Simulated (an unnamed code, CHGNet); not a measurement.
# 1T (CdI2-type) HfSe₂: properties by level of theory

Reference values: lattice constant a 3.748 Å (measured, temperature not stated, not corrected to a static lattice; as tabulated in Björkman (2014), arXiv:1406.2436); lattice parameter c 6.153 Å (measured, temperature not stated, zero-point anharmonic expansion removed (computed with revB86b-DF2); no thermal correction; as tabulated in Björkman (2014), arXiv:1406.2436).

| level (code) | equilibrium lattice constant a (Å) | c axis length (Å) |
|---|---|---|
| CHGNet 0.3.0 | 3.775 | 6.701 |
| PBE+SOC (unnamed code) | 3.770 | 7.023 |
| PBEsol+SOC (unnamed code) | 3.701 | 6.202 |
| HSE06 (unnamed code) | 3.770 | 6.838 |

Differences from the reference values (errors of the level alone only where the reference is corrected to a static lattice):

```csv
level,lattice constant a (%),lattice parameter c (%)
CHGNet 0.3.0,+0.72,+8.91
PBE+SOC,+0.59,+14.1
PBEsol+SOC,-1.25,+0.80
HSE06,+0.59,+11.1
```

Nearest: lattice constant a, not ranked (reference at room or unstated temperature); lattice parameter c, not ranked (reference at room or unstated temperature).

Machine-learned potentials (CHGNet 0.3.0) are trained on DFT data: a solid inside that data is no test of them.

Caveats: for a layered or molecular solid the relaxed cell lies over 5 % above the published volume, where the minimum can be shallow (CHGNet 0.3.0, PBE+SOC, HSE06); the cell comes from a level without a dispersion term, which matters for the spacing of layers, chains or molecules (PBE+SOC, PBEsol+SOC, HSE06). The unnamed code's density-functional and Hartree–Fock values are scalar-relativistic unless marked +SOC, with PAW data made under PBE.

Differences are worked out from the printed values.

Computed values are for the static lattice.

The unnamed code is an electronic-structure program.
